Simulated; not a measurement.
Relaxed-ion elastic tensor of Ba (bcc (W type), Im-3m) in GPa (Voigt order), plane-wave PAW LDA; density 4.25 g/cm³, 53.63 Å³ per atom.

```
13.9   8.4   8.4   0.0   0.0   0.0
 8.4  13.9   8.4   0.0   0.0   0.0
 8.4   8.4  13.9   0.0   0.0   0.0
 0.0   0.0   0.0  12.0   0.0   0.0
 0.0   0.0   0.0   0.0  12.0   0.0
 0.0   0.0   0.0   0.0   0.0  12.0
```

### Question
Is the crystal mechanically stable?

### Answer
Yes: the smallest eigenvalue of C is 5.5 GPa.

### Question
Work out the Voigt, Reuss and Hill averages.

### Answer
K_V = 10.2, K_R = 10.2, K_H = 10.2; G_V = 8.3, G_R = 5.1, G_H = 6.7 GPa.

### Question
Give Young's modulus, Poisson's ratio, Pugh's ratio and the universal anisotropy index.

### Answer
E = 9KG/(3K + G) = 16.6 GPa; ν = 0.23; K/G = 1.52 (brittle by the Pugh limit of 1.75); A_U = 5G_V/G_R + K_V/K_R − 6 = 3.11.

### Question
Estimate the sound speeds and the Debye temperature.

### Answer
v_l = √((K + 4G/3)/ρ) = 2120 m/s, v_t = √(G/ρ) = 1260 m/s, mean 1390 m/s; Θ = (h/k)(3n/4πV)^(1/3) v_m = 110 K.

### Question
Give the Zener ratio and Young's modulus along [100], [110] and [111].

### Answer
A = 2C44/(C11 − C12) = 4.37; 1/E = S11 − 2(S11 − S12 − S44/2)Γ with Γ = 0, 1/4, 1/3 gives 7.6, 16.2, 25.9 GPa.

### Question
Solve the Christoffel equation for the three sound speeds along [100], [110], [111].

### Answer
Eigenvalues of C_ijkl n_j n_l equal ρv². In km/s, slowest first: [100] 1.68, 1.68, 1.81; [110] 0.81, 1.68, 2.34; [111] 1.17, 1.17, 2.49.

The LDA relaxation kept the symmetry of its start. The volume lies 14 % below the measured one (static lattice; 0 K; as given in Gábor I. Csonka, John P. Perdew, Adrienn Ruzsinszky et al., Physical Review B (2009), arXiv:0903.4037). As this level gives no gap, shear constants depend on the k-mesh and smearing (Fermi–Dirac, 0.1 eV here). Spin–orbit coupling is left out wherever it is not named.

Potentials: the earlier of the program's two PAW sets. The files were generated under PBE; for other functionals the program regenerates the frozen cores, and for LDA and PBEsol the local potential too.
